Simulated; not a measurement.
# Property card for Te

Te:
```cif
data_Te3
_chemical_formula_sum 'Te3'
_space_group_name_H-M_alt 'P3121'
_space_group_IT_number 152
_space_group_name_Hall 'P 31 2"'
_cell_length_a 4.31428
_cell_length_b 4.31428
_cell_length_c 5.97326
_cell_angle_alpha 90.000
_cell_angle_beta 90.000
_cell_angle_gamma 120.000
loop_
_atom_site_label
_atom_site_type_symbol
_atom_site_symmetry_multiplicity
_atom_site_Wyckoff_symbol
_atom_site_fract_x
_atom_site_fract_y
_atom_site_fract_z
_atom_site_occupancy
Te1 Te 3 a 0.71514 0.71514 0.00000 1
```

Space group P3_121 (No. 152), trigonal Se type; conventional cell a = b = 4.314 Å, c = 5.973 Å, α = β = 90.00°, γ = 120.00°.

Method: the unnamed program at the PBE+D3(BJ) level (PAW). Structure relaxed to zero pressure with the same functional. Other levels are named where they apply.

### Cell and energy

```json
{
 "volume_per_atom": "32.10 Å³",
 "density": "6.60 g/cm³"
}
```

### Electronic structure

```json
{
 "electronic_character": "no gap, with almost no states at the Fermi level (zero-gap or semimetallic)",
 "Density of states at the Fermi level": "0.00 states/eV per atom (mean over ±0.08 eV)"
}
```

### Mechanics

```json
{
  "Bulk modulus (Birch–Murnaghan fit)": "326 kbar",
  "Pressure derivative B′": "7.1"
}
```

Measured values beside these (the calculation is for a static lattice, so differences also hold thermal and zero-point effects unless the basis says static lattice):

```tsv
quantity	measured	PBE+D3(BJ)	basis and source
gap (eV)	0.33	0.00 (no spin–orbit coupling)	compiled measured gap; kind and temperature not stated; temperature not stated; as given in Manish Kothakonda, Aaron D. Kaplan, Eric B. Isaacs et al., ACS Materials Au (2022), arXiv:2208.02841
V (Å³/atom)	33.30	32.10	static lattice; 0 K; as given in K. Lejaeghere, V. Van Speybroeck, G. Van Oost et al., Critical reviews in solid state and materials sciences (2013), arXiv:1204.2733
B₀ (GPa)	19.0	32.6	temperature not stated; as given in Seho Yi, Zhili Zhu, Xiaolin Cai et al., Inorganic Chemistry (2018), arXiv:1712.00894
```

Symmetry was held in the PBE+D3(BJ) relaxation. Scalar-relativistic: spin–orbit coupling is off unless named, which matters more the heavier the elements.

Potentials: the later of the program's two PAW sets.
